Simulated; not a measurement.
# SiCN (doublet): trial inputs and their diagnosis at a displaced geometry (v1)

3 inputs are run for SiCN (doublet) as typed; the log has to tell whether the result can be used and what must change.

Computed with an electronic-structure code, Gaussian basis. Level: the settings change from run to run.

15 further runs of the same task are left out: 4 that didn't finish, 11 set aside as unsound or not needed.

## 1. The geometry

The geometry is a PBE0/def2-TZVP stationary point (not a proven minimum) with its atoms shifted at random (size 0.040 Å).

3 atoms, charge 0, spin multiplicity 2.

Atoms are counted from 1 here; the program's logs count them from 0.

Bond lengths: N1–C2 1.151 Å, C2–Si3 1.801 Å. Angles: N1–C2–Si3 176.9°.

As a file:

```
N    -0.0154   -0.0090   -1.3675
C    -0.0163   -0.0252   -0.2161
Si    0.0317    0.0342    1.5836
```

## 2. Input 1

in.yaml reads:

```yaml
crystal:
  periodic: [false, false, false]
  atoms:
    - {symbol: N, position_ang: [-0.015433, -0.009008, -1.367460]}
    - {symbol: C, position_ang: [-0.016266, -0.025151, -0.216113]}
    - {symbol: Si, position_ang: [0.031698, 0.034159, 1.583573]}
basis:
  gaussian: {orbitals: STO-3G}
magnetization: {spin_polarized: false, initial_magnetization: 1}
correlation: {active_space: {window: {electrons: 1, orbitals: 1}}}
```

The run is started by

```sh
$ dft run in.yaml --threads 1 --pin off --events-out ev --progress --plain --max-ram 2393MiB
```

What it wrote:

```text
Functional definition: HF
  name "HF"
  cite "Fock, Z. Phys. 61, 126 (1930) doi:10.1007/BF01340294"
  parent pbe
  exchange = exact_x
  correlation = 0
228 factors; integrals over basis functions are off by at most 3.8e-5 eV
mean field evaluation 1: about -10245.5759 eV, gradient 2.9e1 eV
mean field evaluation 2: about -10245.5986 eV, gradient 2.9e1 eV
mean field evaluation 4: about -10249.2385 eV, gradient 2.6e0 eV
mean field evaluation 8: about -10249.3226 eV, gradient 4.3e-2 eV
mean field evaluation 16: about -10249.3202 eV, gradient 2.0e-3 eV
mean field evaluation 32: about -10249.3172 eV, gradient 4.6e-1 eV
mean field evaluation 64: about -10249.3203 eV, gradient 1.9e-2 eV
mean field evaluation 96: about -10249.3119 eV, gradient 9.1e-2 eV
mean field -10249.32074394 eV, -376.6555901008 hartree, gradient 1.3e-6 eV, S^2 0.750000; 7 other end points of the search recorded, 0 dependent functions left out
reference -10249.32074394 eV, -376.6555901008 hartree; 14, 13 occupied and 5, 6 virtual orbitals, 228 factors
state -10249.32074394 eV, -376.6555901008 hartree
Total energy: -10249.32074394 eV, -376.6555901008 hartree
```

Run time: 0.42 s. Hardware: 1 thread of Arm Neoverse V1, shared host.

The program accepted this input and the run converged. From the report: 1 determinant; active occupations 1.00. With so small a space the active step adds no correlation: the energy is the mean field's.

## 3. Input 2

in.yaml reads:

```yaml
crystal:
  periodic: [false, false, false]
  atoms:
    - {symbol: N, position_ang: [-0.015433, -0.009008, -1.367460]}
    - {symbol: C, position_ang: [-0.016266, -0.025151, -0.216113]}
    - {symbol: Si, position_ang: [0.031698, 0.034159, 1.583573]}
basis:
  gaussian: {orbitals: cc-pVDZ}
magnetization: {spin_polarized: false, initial_magnetization: 1}
correlation: {method: ccsdtqp, electrons: outside_noble_gas}
scf: {lower_state_search: light}
output: {forces: true}
```

Launched as before.

What it wrote:

```text
Error: YAML parse error: error: line 10 column 23: unknown variant `ccsdtqp`, expected one of mp2, rpa, ccsd, ccsd_t, bccd, bccd_t, ccsdt, ccsdt_q, ccsdt_q_b, ccsdtq, fci, sc_nevpt2, fic_nevpt4_sd, fic_mrcisd_q, fic_mrcisd_q_relaxed
  --> <input>:10:23
   |
 8 |   gaussian: {orbitals: cc-pVDZ}
 9 | magnetization: {spin_polarized: false, initial_magnetization: 1}
10 | correlation: {method: ccsdtqp, electrons: outside_noble_gas}
   |                       ^ unknown variant `ccsdtqp`, expected one of mp2, rpa, ccsd, ccsd_t, bccd, bccd_t, ccsdt, ccsdt_q, ccsdt_q_b, ccsdtq, fci, sc_nevpt2, fic_nevpt4_sd, fic_mrcisd_q, fic_mrcisd_q_relaxed
11 | scf: {lower_state_search: light}
12 | output: {forces: true}
   |
```

It took 0.03 s on 1 thread of Arm Neoverse V1, shared host.

**Diagnosis.** The run was refused. The method's name isn't one that the program knows. Cure: name one from the list in the message.

## 4. Input 3

in.yaml reads:

```yaml
crystal:
  periodic: [false, false, false]
  atoms:
    - {symbol: N, position_ang: [-0.015433, -0.009008, -1.367460]}
    - {symbol: C, position_ang: [-0.016266, -0.025151, -0.216113]}
    - {symbol: Si, position_ang: [0.031698, 0.034159, 1.583573]}
basis:
  gaussian: {orbitals: cc-pVDZ}
magnetization: {spin_polarized: false, initial_magnetization: 1}
correlation: {method: sc_nevpt2, electrons: valence, active_space: {window: {electrons: 3, orbitals: 3}, places: [1, 2]}}
```

Launched as before.

What it wrote:

```text
Error: invalid value for `correlation.active_space`: name one of window, places and ras
```

Wall time 0.03 s (1 thread of Arm Neoverse V1, shared host).

Diagnosis: The run was refused. The active space is defined twice. Fix: keep one definition.

## 5. Summary

```tsv
input	level	ended	cause	time
1	CASSCF(1,1)/STO-3G	converged		0.42 s
2	'ccsdtqp'/cc-pVDZ	refused	the method's name isn't one that the program knows	0.03 s
3	NEVPT2(3,3)/cc-pVDZ	refused	the active space is defined twice	0.03 s
```

1 converged, 2 refused.
